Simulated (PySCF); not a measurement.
# H2S: fields and orbitals, part 3 of 4

For H2S, the scripts below localise its valence orbitals, measure its response to a uniform field, analyse its density (charges, bond critical points, surface potential), compute its lowest excited states and pull one bond apart with RHF, UHF and CASSCF.

PySCF 2.14.0; Gaussian basis, gas phase. The steps go on from the part before.

### 8 Excited states (CAM-B3LYP/def2-svpd)

input.py

```python
import numpy as np
from pyscf import gto, scf, dft, tdscf
from pyscf.scf import atom_ks, atom_hf
from scipy.linalg import block_diag

def solve(mol, dm0=None, hcore=None):
    mf = (dft.UKS if mol.spin else dft.RKS)(mol, xc='camb3lyp')
    mf.grids.level = 3
    mf = mf.density_fit(auxbasis='def2-universal-jkfit')
    mf.conv_tol, mf.max_cycle = 1e-8, 80
    if hcore is not None:
        mf.get_hcore = lambda *args: hcore
    mf.kernel(dm0)
    if not mf.converged:
        mf = mf.newton().run(mf.mo_coeff, mf.mo_occ, max_cycle=30)
    assert mf.converged, 'SCF not converged'
    return mf

mol = gto.M(atom='''
S      0.00000    -0.10207     0.00000
H      0.95743     0.81655     0.00000
H     -0.95740     0.81657     0.00000
''', basis='def2-svpd', charge=0, spin=0, verbose=4)
mf = solve(mol)
td = mf.TDDFT()
td.nstates, td.singlet, td.conv_tol = 6, True, 1e-5
td.kernel()
td.analyze()
x, y = np.array([p[0] for p in td.xy]), np.array([p[1] + 0 * p[0] for p in td.xy])
f, mu = td.oscillator_strength(), td.transition_dipole()
nto = [td.get_nto(state=i + 1, verbose=4) for i in range(len(td.e))]
# spherically averaged free atoms, for the promolecule
atm = atom_ks.get_atm_nrks(mol, xc='camb3lyp')
pro = block_diag(*[(atm[a[0]][2] * atm[a[0]][3]) @ atm[a[0]][2].T for a in mol._atom])
np.savez('result.npz', e=td.e, f=f, ok=td.converged, w=[n[0] for n in nto], nto=[n[1] for n in nto], x=x, y=y, c=mf.mo_coeff, occ=mf.mo_occ, eps=mf.mo_energy, pro=pro, mu=mu)
```

Started as:

```bash
OMP_NUM_THREADS=1 python input.py
```

The log of the run:

```text
[ENV] PYSCF_TMPDIR <dir>
[ENV] PYSCF_MAX_MEMORY 1650
[INPUT] verbose = 4
[INPUT] num. atoms = 3
[INPUT] num. electrons = 18
[INPUT] charge = 0
[INPUT] spin (= nelec alpha-beta = 2S) = 0
[INPUT] symmetry False subgroup None
[INPUT] Mole.unit = angstrom
[INPUT] Symbol           X                Y                Z      unit          X                Y                Z       unit  Magmom
[INPUT]  1 S      0.000000000000  -0.102070000000   0.000000000000 AA    0.000000000000  -0.192884345534   0.000000000000 Bohr   0.0
[INPUT]  2 H      0.957430000000   0.816550000000   0.000000000000 AA    1.809280483442   1.543055867014   0.000000000000 Bohr   0.0
[INPUT]  3 H     -0.957400000000   0.816570000000   0.000000000000 AA   -1.809223791659   1.543093661536   0.000000000000 Bohr   0.0

nuclear repulsion = 13.0386901371768
number of shells = 19
number of NR pGTOs = 65
number of NR cGTOs = 43
basis = def2-svpd
ecp = {}

******** <class 'pyscf.df.df_jk.DFRKS'> ********
method = DFRKS
initial guess = minao
damping factor = 0
level_shift factor = 0
DIIS = <class 'pyscf.scf.diis.CDIIS'>
diis_start_cycle = 1
diis_space = 8
diis_damp = 0
SCF conv_tol = 1e-08
SCF conv_tol_grad = None
SCF max_cycles = 80
direct_scf = False
XC library pyscf.dft.libxc version 7.0.0
    S. Lehtola, C. Steigemann, M. J.T. Oliveira, and M. A.L. Marques.,  SoftwareX 7, 1–5 (2018)
XC functionals = camb3lyp
    T. Yanai, D. P. Tew, and N. C. Handy.,  Chem. Phys. Lett. 393, 51 (2004)
radial grids:
    Treutler-Ahlrichs [JCP 102, 346 (1995); DOI:10.1063/1.469408] (M4) radial grids

becke partition: Becke, JCP 88, 2547 (1988); DOI:10.1063/1.454033
pruning grids: <function nwchem_prune at 0x77e061e63740>
grids dens level: 3
symmetrized grids: False
atomic radii adjust function: <function treutler_atomic_radii_adjust at 0x77e061e63ce0>
small_rho_cutoff = 0
Set gradient conv threshold to 0.0001
Initial guess from minao.
tot grids = 38496
******** <class 'pyscf.df.df.DF'> ********
auxbasis = def2-universal-jkfit
******** <class 'pyscf.df.df.DF'> ********
auxbasis = auxmol.basis = def2-universal-jkfit
init E= -399.165035650208
  HOMO = -0.316504229140848  LUMO = 0.00917252700531845  gap/eV = 8.86212
cycle= 1 E= -399.267111264894  delta_E= -0.102  |g|= 0.165  |ddm|= 1.38
  HOMO = -0.307474124884688  LUMO = 0.0250857095257522  gap/eV = 9.04941
cycle= 2 E= -399.274527762998  delta_E= -0.00742  |g|= 0.114  |ddm|= 0.356
  HOMO = -0.330136533913535  LUMO = 0.0269061204032939  gap/eV = 9.71563
cycle= 3 E= -399.278484634088  delta_E= -0.00396  |g|= 0.0073  |ddm|= 0.158
  HOMO = -0.328086813865333  LUMO = 0.0281370510104377  gap/eV = 9.69335
cycle= 4 E= -399.278511879253  delta_E= -2.72e-05  |g|= 0.00257  |ddm|= 0.0129
  HOMO = -0.328817062416394  LUMO = 0.0278808017883891  gap/eV = 9.70624
cycle= 5 E= -399.278514559264  delta_E= -2.68e-06  |g|= 0.000528  |ddm|= 0.00356
  HOMO = -0.328704008875435  LUMO = 0.0279126340917677  gap/eV = 9.70403
cycle= 6 E= -399.278514713781  delta_E= -1.55e-07  |g|= 4.34e-05  |ddm|= 0.000813
  HOMO = -0.328715779750106  LUMO = 0.0279071399446913  gap/eV = 9.70420
cycle= 7 E= -399.278514715095  delta_E= -1.31e-09  |g|= 4.67e-06  |ddm|= 9.66e-05
  HOMO = -0.328714009191982  LUMO = 0.0279074308629883  gap/eV = 9.70416
Extra cycle  E= -399.278514715108  delta_E= -1.33e-11  |g|= 2.59e-06  |ddm|= 1.26e-05
converged SCF energy = -399.278514715108

******** <class 'pyscf.tdscf.rks.TDDFT'> for <class 'pyscf.df.df_jk.DFRKS'> ********
nstates = 6 singlet
deg_eia_thresh = 1.000e-03
wfnsym = None
conv_tol = 1e-05
eigh lindep = 1e-12
eigh level_shift = 0
eigh max_cycle = 100

Excitation energies (eV)
[6.21064984 6.21097642 7.85804143 8.12050283 8.65137616 9.08518508]

** Singlet excitation energies and oscillator strengths **
Excited State   1:      6.21065 eV    199.63 nm  f=0.0002
       9 -> 11        0.67450
       9 -> 12       -0.19573
Excited State   2:      6.21098 eV    199.62 nm  f=0.0676
       9 -> 10       -0.69892
Excited State   3:      7.85804 eV    157.78 nm  f=0.0000
       9 -> 11       -0.19676
       9 -> 12       -0.67587
Excited State   4:      8.12050 eV    152.68 nm  f=0.0023
       9 -> 13       -0.69967
Excited State   5:      8.65138 eV    143.31 nm  f=0.0115
       8 -> 10        0.18550
       9 -> 14       -0.67488
Excited State   6:      9.08519 eV    136.47 nm  f=0.1037
       9 -> 15       -0.61114
       9 -> 16       -0.34189

** Transition electric dipole moments (AU) **
state          X           Y           Z        Dip. S.      Osc.
  1         0.0000      0.0000     -0.0404      0.0016      0.0002
  2         0.0000     -0.0000     -0.6663      0.4440      0.0676
  3         0.0000     -0.0000      0.0000      0.0000      0.0000
  4         0.0000     -0.0000      0.1080      0.0117      0.0023
  5         0.0000      0.2326      0.0000      0.0541      0.0115
  6         0.0000     -0.0000     -0.6825      0.4659      0.1037

** Transition velocity dipole moments (imaginary part, AU) **
state          X           Y           Z        Dip. S.      Osc.
  1         0.0000      0.0000     -0.0095      0.0001      0.0003
  2         0.0000     -0.0000     -0.1562      0.0244      0.0713
  3         0.0000     -0.0000      0.0000      0.0000      0.0000
  4        -0.0000     -0.0000      0.0397      0.0016      0.0035
  5         0.0000      0.0772      0.0000      0.0060      0.0125
  6        -0.0000      0.0000     -0.2243      0.0503      0.1005

** Transition magnetic dipole moments (imaginary part, AU) **
state          X           Y           Z
  1         0.0082     -0.4962     -0.0000
  2         0.1348      0.0301     -0.0000
  3         0.0000      0.0956      0.0000
  4        -0.0952      0.0000      0.0000
  5        -0.0000     -0.0000     -0.0000
  6        -0.2162      0.0000      0.0000
State 1: 6.21065 eV  NTO largest component 0.9996921689459572
    occ-NTO: 1.000000 (MO #9)
    vir-NTO: 0.953732 (MO #11)
State 2: 6.21098 eV  NTO largest component 0.9995975131256414
    occ-NTO: 1.000000 (MO #9)
    vir-NTO: 0.988152 (MO #10)
State 3: 7.85804 eV  NTO largest component 0.9997084397036469
    occ-NTO: 1.000000 (MO #9)
    vir-NTO: 0.955954 (MO #12)
State 4: 8.1205 eV  NTO largest component 0.9988731924863414
    occ-NTO: 1.000000 (MO #9)
    vir-NTO: 0.989976 (MO #13)
State 5: 8.65138 eV  NTO largest component 0.913416201808943
    occ-NTO: 1.000000 (MO #9)
    vir-NTO: 0.997936 (MO #14)
State 6: 9.08519 eV  NTO largest component 0.9899216902597435
    occ-NTO: 1.000000 (MO #9)
    vir-NTO: 0.868091 (MO #15) + 0.485629 (MO #16)
Spherically averaged atomic KS for {'S', 'H'}

******** <class 'pyscf.scf.atom_ks.AtomSphAverageRKS'> ********
method = AtomSphAverageRKS
initial guess = vsap
damping factor = 0
level_shift factor = 0
diis_start_cycle = 1
diis_space = 12
SCF conv_tol = 1e-09
SCF conv_tol_grad = None
SCF max_cycles = 50
direct_scf = True
direct_scf_tol = 1e-13
XC library pyscf.dft.libxc version 7.0.0
    S. Lehtola, C. Steigemann, M. J.T. Oliveira, and M. A.L. Marques.,  SoftwareX 7, 1–5 (2018)
XC functionals = camb3lyp
    T. Yanai, D. P. Tew, and N. C. Handy.,  Chem. Phys. Lett. 393, 51 (2004)
radial grids:
    Treutler-Ahlrichs [JCP 102, 346 (1995); DOI:10.1063/1.469408] (M4) radial grids

becke partition: Becke, JCP 88, 2547 (1988); DOI:10.1063/1.454033
pruning grids: <function nwchem_prune at 0x77e061e63740>
grids dens level: 3
symmetrized grids: False
atomic radii adjust function: <function treutler_atomic_radii_adjust at 0x77e061e63ce0>
User specified grid scheme (100, 434)
small_rho_cutoff = 0
Set gradient conv threshold to 3.16228e-05
tot grids = 23744
init E= -384.790819537039
cycle= 1 E= -384.792454277118  delta_E= -0.00163  |g|=    0  |ddm|= 0.145
cycle= 2 E= -384.792600773477  delta_E= -0.000146  |g|=    0  |ddm|= 0.059
cycle= 3 E= -384.792638304296  delta_E= -3.75e-05  |g|=    0  |ddm|= 0.0292
cycle= 4 E= -384.79264785838  delta_E= -9.55e-06  |g|=    0  |ddm|= 0.0147
cycle= 5 E= -384.792650159035  delta_E= -2.3e-06  |g|=    0  |ddm|= 0.00733
cycle= 6 E= -384.792650779016  delta_E= -6.2e-07  |g|=    0  |ddm|= 0.00367
cycle= 7 E= -384.792650917127  delta_E= -1.38e-07  |g|=    0  |ddm|= 0.0018
cycle= 8 E= -384.792650954616  delta_E= -3.75e-08  |g|=    0  |ddm|= 0.0009
cycle= 9 E= -384.792650962889  delta_E= -8.27e-09  |g|=    0  |ddm|= 0.000441
cycle= 10 E= -384.792650965135  delta_E= -2.25e-09  |g|=    0  |ddm|= 0.00022
cycle= 11 E= -384.792650965791  delta_E= -6.56e-10  |g|=    0  |ddm|= 6.12e-05
Extra cycle  E= -384.792650965801  delta_E= -9.95e-12  |g|=    0  |ddm|= 1.54e-05
Atomic HF for atom  S  converged. SCF energy = -384.792650965801

******** <class 'pyscf.scf.atom_ks.AtomSphAverageRKS'> ********
method = AtomSphAverageRKS
initial guess = vsap
damping factor = 0
level_shift factor = 0
diis_start_cycle = 1
diis_space = 12
SCF conv_tol = 1e-09
SCF conv_tol_grad = None
SCF max_cycles = 50
direct_scf = True
direct_scf_tol = 1e-13
XC library pyscf.dft.libxc version 7.0.0
    S. Lehtola, C. Steigemann, M. J.T. Oliveira, and M. A.L. Marques.,  SoftwareX 7, 1–5 (2018)
XC functionals = camb3lyp
    T. Yanai, D. P. Tew, and N. C. Handy.,  Chem. Phys. Lett. 393, 51 (2004)
radial grids:
    Treutler-Ahlrichs [JCP 102, 346 (1995); DOI:10.1063/1.469408] (M4) radial grids

becke partition: Becke, JCP 88, 2547 (1988); DOI:10.1063/1.454033
pruning grids: <function nwchem_prune at 0x77e061e63740>
grids dens level: 3
symmetrized grids: False
atomic radii adjust function: <function treutler_atomic_radii_adjust at 0x77e061e63ce0>
User specified grid scheme (100, 434)
small_rho_cutoff = 0
Set gradient conv threshold to 3.16228e-05
tot grids = 26240
init E= 12.6334198459612
cycle= 1 E= 12.6271702364623  delta_E= -0.00625  |g|=    0  |ddm|= 0.183
cycle= 2 E= 12.6271690016691  delta_E= -1.23e-06  |g|=    0  |ddm|= 0.00255
cycle= 3 E= 12.6271690009617  delta_E= -7.07e-10  |g|=    0  |ddm|= 6.1e-05
Extra cycle  E= 12.6271690009613  delta_E= -4e-13  |g|=    0  |ddm|= 1.45e-06
Atomic HF for atom  H  converged. SCF energy = 12.6271690009613
```

Wall time 11 s (1 thread of Intel Xeon Platinum 8488C (Sapphire Rapids), shared host); peak memory 0.24 GiB.

### 9 Analysis of result.npz

Full linear response singlet states:

```tsv
state	energy (eV)	f	leading pair's weight
S1	6.21	0.000	1.00
S2	6.21	0.068	1.00
S3	7.86	0.000	1.00
S4	8.12	0.002	1.00
S5	8.65	0.011	0.91
S6	9.09	0.104	0.99
```

Natural transition orbitals.

8.12 eV (153 nm), f = 0.002, spatially extended orbital; the leading pair carries 100 %; hole on S1 (90 %) and H2 and H3 (5 % each), electron on S1 (79 %) and H2 and H3 (10 % each); their centroids lie 0.5 Å apart. In canonical orbitals it is mainly HOMO → LUMO+3 (98 %). The HOMO–LUMO gap is 9.70 eV.

Unrelaxed difference density.

0.90 e is displaced in all, of which about 0.3 e passes between atoms: S1 (0.26 e) lose electrons and H2 and H3 (0.13 e each) gain them. The state: 7.86 eV (158 nm), f = 0.000 (dark), spatially extended orbital; the leading pair carries 100 %; hole on S1 (90 %) and H2 and H3 (5 % each), electron on S1 (64 %) and H2 and H3 (18 % each); their centroids lie 0.0 Å apart.

[end of part 3 of 4]
